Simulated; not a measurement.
# SiB₂H₆: single points with varied inputs

Aim: run SiB₂H₆ under a spread of inputs, and see what each costs and gives.

Program: an electronic-structure code, Gaussian basis. Level of theory: the settings change from run to run. These are calculated values, not measurements.

1 further run of the same task is left out (it didn't finish).

## 1. The molecule

The geometry comes from an earlier relaxation with PBE0-D4 in a triple-zeta def2 set; it is a stationary point, not always the lowest conformer.

SMILES `B[SiH2]B`, 9 atoms, charge 0, spin multiplicity 1.

Atoms are counted from 1 here; the program's logs count them from 0.

Bond lengths: B1–Si2 2.009 Å, B1–H4 1.195 Å, B1–H5 1.195 Å, Si2–B3 2.009 Å, Si2–H6 1.491 Å, Si2–H7 1.491 Å, B3–H8 1.195 Å, B3–H9 1.195 Å. Angles: Si2–B1–H4 120.8°, Si2–B1–H5 120.9°, H4–B1–H5 118.2°, B1–Si2–B3 100.9°, B1–Si2–H6 111.7°, B1–Si2–H7 111.5°, B3–Si2–H6 111.7°, B3–Si2–H7 111.5°, H6–Si2–H7 109.3°, Si2–B3–H8 120.8°, Si2–B3–H9 120.9°, H8–B3–H9 118.2°.

## 2. PBE-QIDH/def2-TZVP

This run has the search for lower states set to light.

in.yaml

```yaml
crystal:
  periodic: [false, false, false]
  atoms:
    - {symbol: B, position_ang: [-0.980835, 0.471313, -1.175893]}
    - {symbol: Si, position_ang: [0.683947, 0.502563, -0.052620]}
    - {symbol: B, position_ang: [0.308783, -1.001149, 1.224984]}
    - {symbol: H, position_ang: [-1.054953, -0.228260, -2.142060]}
    - {symbol: H, position_ang: [-1.945659, 1.102578, -0.861426]}
    - {symbol: H, position_ang: [0.843599, 1.802600, 0.658905]}
    - {symbol: H, position_ang: [1.901181, 0.235107, -0.870624]}
    - {symbol: H, position_ang: [0.606705, -2.125899, 0.951953]}
    - {symbol: H, position_ang: [-0.274368, -0.805153, 2.249580]}
basis:
  gaussian: {orbitals: def2-TZVP}
hamiltonian: {xc: {name: PBE-QIDH}}
scf: {lower_state_search: light}
output: {forces: true}
```

Launch:

```
dft run in.yaml --threads 2 --pin off --events-out ev --progress --plain --max-ram 4352MiB
```

Log, cut to the lines that bear on the results:

```text
Functional definition: PBE-QIDH
  name "PBE-QIDH"
  cite "Brémond, Sancho-García, Pérez-Jiménez & Adamo, J. Chem. Phys. 141, 031101 (2014) doi:10.1063/1.4890314"
  cite "Perdew, Burke & Ernzerhof, Phys. Rev. Lett. 77, 3865 (1996) doi:10.1103/PhysRevLett.77.3865"
[...]
910 factors; integrals over basis functions are off by at most 9.4e-4 eV
[...]
mean field -9314.71434405 eV, -342.3094384037 hartree, gradient 3.6e-6 eV, S^2 0.000000; 0 other end points of the search recorded, 0 dependent functions left out
7 core orbitals not correlated: weight in the atoms' cores, before any rotation towards them, 1.000 or more for the frozen orbitals, at most 0.000 for the correlated occupied ones
reference -9314.71435897 eV, -342.3094389519 hartree; 8, 8 occupied and 120, 120 virtual orbitals, 910 factors
second order -9.68541556 eV of doubles, -0.00000000 eV of singles
[...]
Total energy: -9317.94283082 eV, -342.4280831041 hartree
Atom 0 at    -0.980835     0.471313    -1.175893 Å, force    -0.083969     0.020210    -0.078521 eV/Å
Atom 1 at     0.683947     0.502563    -0.052620 Å, force     0.123688     0.091236    -0.010974 eV/Å
Atom 2 at     0.308783    -1.001149     1.224984 Å, force     0.004155    -0.079874     0.085300 eV/Å
Atom 3 at    -1.054953    -0.228260    -2.142060 Å, force    -0.009340     0.062079     0.085049 eV/Å
Atom 4 at    -1.945659     1.102578    -0.861426 Å, force     0.074252    -0.064682    -0.036511 eV/Å
Atom 5 at     0.843599     1.802600     0.658905 Å, force    -0.005016    -0.124888    -0.073794 eV/Å
Atom 6 at     1.901181     0.235107    -0.870624 Å, force    -0.113638     0.035996     0.083322 eV/Å
Atom 7 at     0.606705    -2.125899     0.951953 Å, force    -0.036436     0.092996     0.034469 eV/Å
Atom 8 at    -0.274368    -0.805153     2.249580 Å, force     0.046304    -0.033073    -0.088341 eV/Å
Dipole moment:    -0.031018    -0.023208     0.002446 e Å
```

Run time: 6.5 s. Hardware: 2 threads of Arm Neoverse V1, shared host.

Largest force 0.154 eV/Å, dipole 0.19 D.

## 3. revPBE0/6-31++G**

Set apart from the defaults: atoms shaken by 0.03 Å, a grid of angular degree 23, D4 dispersion, the search for lower states set to off.

in.yaml

```yaml
crystal:
  periodic: [false, false, false]
  atoms:
    - {symbol: B, position_ang: [-1.020296, 0.514861, -1.164768]}
    - {symbol: Si, position_ang: [0.700372, 0.518350, -0.091017]}
    - {symbol: B, position_ang: [0.300804, -1.000788, 1.243448]}
    - {symbol: H, position_ang: [-1.059266, -0.257274, -2.142117]}
    - {symbol: H, position_ang: [-1.963763, 1.036527, -0.839957]}
    - {symbol: H, position_ang: [0.865644, 1.812816, 0.660787]}
    - {symbol: H, position_ang: [1.925703, 0.216894, -0.936600]}
    - {symbol: H, position_ang: [0.618649, -2.074125, 0.961534]}
    - {symbol: H, position_ang: [-0.251364, -0.819397, 2.271964]}
basis:
  gaussian: {orbitals: "6-31++G**", final_grid: {core_spheres: 8, valence_spheres: 7, degree: 23}}
hamiltonian: {xc: {name: revPBE0}, dispersion: d4}
scf: {lower_state_search: off}
output: {forces: true}
```

The command is unchanged.

Log, cut to the lines that bear on the results:

```text
Functional definition: revPBE0
  name "revPBE0"
  cite "Zhang & Yang, Phys. Rev. Lett. 80, 890 (1998) doi:10.1103/PhysRevLett.80.890"
  cite "Adamo & Barone, J. Chem. Phys. 110, 6158 (1999) doi:10.1063/1.478522"
  cite "Perdew, Burke & Ernzerhof, Phys. Rev. Lett. 77, 3865 (1996) doi:10.1103/PhysRevLett.77.3865"
[...]
863 factors; integrals over basis functions are off by at most 1.1e-3 eV
[...]
mean field -9323.32115369 eV, -342.6257328241 hartree, gradient 5.0e-6 eV, S^2 0.000000; 0 other end points of the search recorded, 0 dependent functions left out
[...]
reference -9323.32125666 eV, -342.6257366083 hartree; 15, 15 occupied and 82, 82 virtual orbitals, 863 factors
Total energy: -9323.64899992 eV, -342.6377809507 hartree
Atom 0 at    -1.020296     0.514861    -1.164768 Å, force     1.899835    -1.877037    -1.223235 eV/Å
Atom 1 at     0.700372     0.518350    -0.091017 Å, force    -0.109260    -0.052918     0.230392 eV/Å
Atom 2 at     0.300804    -1.000788     1.243448 Å, force     0.147643     1.215021    -0.408456 eV/Å
Atom 3 at    -1.059266    -0.257274    -2.142117 Å, force    -0.061810     0.703191     0.685957 eV/Å
Atom 4 at    -1.963763     1.036527    -0.839957 Å, force    -1.651975     1.034561     0.548122 eV/Å
Atom 5 at     0.865644     1.812816     0.660787 Å, force     0.104719    -0.157619    -0.150694 eV/Å
Atom 6 at     1.925703     0.216894    -0.936600 Å, force    -0.367079     0.116789     0.274522 eV/Å
Atom 7 at     0.618649    -2.074125     0.961534 Å, force     0.261222    -1.119095    -0.245220 eV/Å
Atom 8 at    -0.251364    -0.819397     2.271964 Å, force    -0.223296     0.137108     0.288611 eV/Å
Dipole moment:    -0.051700    -0.029933     0.018356 e Å
Checks for a lower state left out: stability, starts, cluster_reference, orbital_swaps, neighbouring_geometries, increment
```

Run time: 1 s. Hardware: 2 threads of Arm Neoverse V1, shared host.

Largest force 2.938 eV/Å, dipole 0.30 D.

## 4. BLYP/6-31G

Set apart from the defaults: D4 dispersion, high accuracy.

in.yaml

```yaml
crystal:
  periodic: [false, false, false]
  atoms:
    - {symbol: B, position_ang: [-0.980835, 0.471313, -1.175893]}
    - {symbol: Si, position_ang: [0.683947, 0.502563, -0.052620]}
    - {symbol: B, position_ang: [0.308783, -1.001149, 1.224984]}
    - {symbol: H, position_ang: [-1.054953, -0.228260, -2.142060]}
    - {symbol: H, position_ang: [-1.945659, 1.102578, -0.861426]}
    - {symbol: H, position_ang: [0.843599, 1.802600, 0.658905]}
    - {symbol: H, position_ang: [1.901181, 0.235107, -0.870624]}
    - {symbol: H, position_ang: [0.606705, -2.125899, 0.951953]}
    - {symbol: H, position_ang: [-0.274368, -0.805153, 2.249580]}
basis:
  gaussian: {orbitals: 6-31G}
hamiltonian: {xc: {name: BLYP}, dispersion: d4}
accuracy: high
output: {forces: true}
```

Same command.

Log, cut to the lines that bear on the results:

```text
Functional definition: BLYP
  name "BLYP"
  cite "Becke, Phys. Rev. A 38, 3098 (1988) doi:10.1103/PhysRevA.38.3098"
  cite "Lee, Yang & Parr, Phys. Rev. B 37, 785 (1988) doi:10.1103/PhysRevB.37.785"
[...]
1130 factors; integrals over basis functions are off by at most 3.8e-9 eV
[...]
mean field -9322.86833006 eV, -342.6090918627 hartree, gradient 5.7e-8 eV, S^2 0.000000; 0 other end points of the search recorded, 0 dependent functions left out
[...]
reference -9322.86838768 eV, -342.6090939802 hartree; 15, 15 occupied and 28, 28 virtual orbitals, 1130 factors
Total energy: -9323.17723782 eV, -342.6204440134 hartree
Atom 0 at    -0.980835     0.471313    -1.175893 Å, force    -0.171448     0.047768    -0.169397 eV/Å
Atom 1 at     0.683947     0.502563    -0.052620 Å, force    -0.095225    -0.069685     0.008090 eV/Å
Atom 2 at     0.308783    -1.001149     1.224984 Å, force     0.016512    -0.166328     0.180309 eV/Å
Atom 3 at    -1.054953    -0.228260    -2.142060 Å, force     0.001540    -0.081789    -0.095954 eV/Å
Atom 4 at    -1.945659     1.102578    -0.861426 Å, force    -0.098073     0.065510     0.047085 eV/Å
Atom 5 at     0.843599     1.802600     0.658905 Å, force     0.041900     0.367524     0.202979 eV/Å
Atom 6 at     1.901181     0.235107    -0.870624 Å, force     0.342939    -0.079762    -0.233009 eV/Å
Atom 7 at     0.606705    -2.125899     0.951953 Å, force     0.030490    -0.114939    -0.042100 eV/Å
Atom 8 at    -0.274368    -0.805153     2.249580 Å, force    -0.068635     0.031700     0.101997 eV/Å
Dipole moment:    -0.042495    -0.032095     0.003148 e Å
```

It took 2.3 s on 2 threads of Arm Neoverse V1, shared host.

Largest force 0.422 eV/Å, dipole 0.26 D.

## 5. B97/6-31G*

Options: multiplicity 3, a grid of angular degree 11, high accuracy.

Edit in.yaml of step 4 so:

```diff
@@ -13,4 +13,5 @@
 basis:
-  gaussian: {orbitals: 6-31G}
-hamiltonian: {xc: {name: BLYP}, dispersion: d4}
+  gaussian: {orbitals: "6-31G*", final_grid: {core_spheres: 5, valence_spheres: 4, degree: 11}}
+magnetization: {spin_polarized: true, initial_magnetization: 2}
+hamiltonian: {xc: {name: B97}}
 accuracy: high
```

Launched as before.

Log, cut to the lines that bear on the results:

```text
Functional definition: B97
  name "B97"
  cite "Becke, J. Chem. Phys. 107, 8554 (1997) doi:10.1063/1.475007"
[...]
      + integral(e_c_pw_opposite_spin*poly(b97_u_opposite, cos0, cos1, cos2))
1406 factors; integrals over basis functions are off by at most 3.6e-9 eV
[...]
mean field -9320.98468123 eV, -342.5398690447 hartree, gradient 7.3e-8 eV, S^2 2.004873; 2 other end points of the search recorded, 0 dependent functions left out
[...]
reference -9320.98468202 eV, -342.5398690739 hartree; 16, 14 occupied and 45, 47 virtual orbitals, 1406 factors
Total energy: -9320.98468202 eV, -342.5398690739 hartree
Atom 0 at    -0.980835     0.471313    -1.175893 Å, force    -1.366876    -0.722105    -0.216768 eV/Å
Atom 1 at     0.683947     0.502563    -0.052620 Å, force     1.057517     0.792079    -0.082171 eV/Å
Atom 2 at     0.308783    -1.001149     1.224984 Å, force    -1.038659    -1.096331     0.393319 eV/Å
Atom 3 at    -1.054953    -0.228260    -2.142060 Å, force     0.623683    -0.207348     0.036137 eV/Å
Atom 4 at    -1.945659     1.102578    -0.861426 Å, force     0.292106     0.293904     0.517702 eV/Å
Atom 5 at     0.843599     1.802600     0.658905 Å, force     0.082111     0.051316    -0.012673 eV/Å
Atom 6 at     1.901181     0.235107    -0.870624 Å, force     0.075090     0.070659     0.003128 eV/Å
Atom 7 at     0.606705    -2.125899     0.951953 Å, force     0.301879     0.159694    -0.562426 eV/Å
Atom 8 at    -0.274368    -0.805153     2.249580 Å, force    -0.026852     0.658133    -0.076247 eV/Å
Dipole moment:     0.161724     0.122357    -0.011823 e Å
```

Wall time 2.6 s (2 threads of Arm Neoverse V1, shared host).

Largest force 1.561 eV/Å, dipole 0.98 D, ⟨S²⟩ 2.005.

(Continued in part 2 of 2.)
